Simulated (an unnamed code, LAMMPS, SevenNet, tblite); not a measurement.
## How well does each level of theory give the elastic constant C12 of zinc-blende ZnSe?

Reference value: 50.6 GPa (measured, temperature not stated, not corrected to a static lattice; as tabulated in Oses et al. (2018), arXiv:1811.08464).

```json
[
 {"level (code)": "ionic model grunwald2012 (rigid ions, LAMMPS)", "value (GPa)": "56.9", "cell (Å³/atom)": "25.07"},
 {"level (code)": "Stillinger–Weber CdTeZnSeHgS0.sw (LAMMPS)", "value (GPa)": "47.4", "cell (Å³/atom)": "22.77"},
 {"level (code)": "GFN1-xTB (tblite)", "value (GPa)": "?", "cell (Å³/atom)": "25.26"},
 {"level (code)": "GFN2-xTB (tblite)", "value (GPa)": "24.2", "cell (Å³/atom)": "25.55"},
 {"level (code)": "SevenNet-0 (SevenNet)", "value (GPa)": "49.8", "cell (Å³/atom)": "23.65"},
 {"level (code)": "LDA (unnamed code)", "value (GPa)": "?", "cell (Å³/atom)": "21.57"},
 {"level (code)": "PBE (unnamed code)", "value (GPa)": "?", "cell (Å³/atom)": "23.55"},
 {"level (code)": "PBEsol (unnamed code)", "value (GPa)": "53.1", "cell (Å³/atom)": "22.35"},
 {"level (code)": "r²SCAN (unnamed code)", "value (GPa)": "52.9", "cell (Å³/atom)": "22.73"},
 {"level (code)": "HSE06 (unnamed code)", "value (GPa)": "49.9", "cell (Å³/atom)": "23.16"},
 {"level (code)": "PBE0 (unnamed code)", "value (GPa)": "50.8", "cell (Å³/atom)": "23.09"}
]
```

Task: Complete the blanks.

Result: 
- GFN1-xTB (tblite), value (GPa): 36.4
- LDA (unnamed code), value (GPa): 58.7
- PBE (unnamed code), value (GPa): 45.1

Differences against the reference: ionic model grunwald2012 +12.5 %, Stillinger–Weber CdTeZnSeHgS0.sw -6.3 %, GFN1-xTB -28 %, GFN2-xTB -52 %, SevenNet-0 -1.6 %, LDA +16.0 %, PBE -10.9 %, PBEsol +4.9 %, r²SCAN +4.5 %, HSE06 -1.4 %, PBE0 +0.4 %.

Leaving aside ionic model grunwald2012, Stillinger–Weber CdTeZnSeHgS0.sw, which can be fitted to such values or carry a doubt: The reference's temperature isn't stated, so close values are not ranked against it. Off by more than 25 % (a bound picked here): GFN1-xTB (-28 %), GFN2-xTB (-52 %).

The measured value isn't corrected to a static lattice, so vibrations enter the comparison.  Stillinger–Weber CdTeZnSeHgS0.sw: the potential file covers more elements than this solid holds. GFN1-xTB, GFN2-xTB: the method was fitted mainly to molecules. GFN1-xTB, GFN2-xTB: the run uses a supercell at the zone centre in place of a k mesh. Each level is taken at its own relaxed cell. Cutoffs and k meshes differ between the levels. The unnamed code's density-functional and Hartree–Fock values are scalar-relativistic unless marked +SOC, with PAW data made under PBE.

Empirical potentials (Stillinger–Weber CdTeZnSeHgS0.sw, ionic model grunwald2012) are fitted to chosen data, which need not cover the solid at hand: agreement can be built in, and what lay outside the fit can be far off. Machine-learned potentials (SevenNet-0) are trained on DFT data, which may include these solids.

Differences are worked out from the printed values.
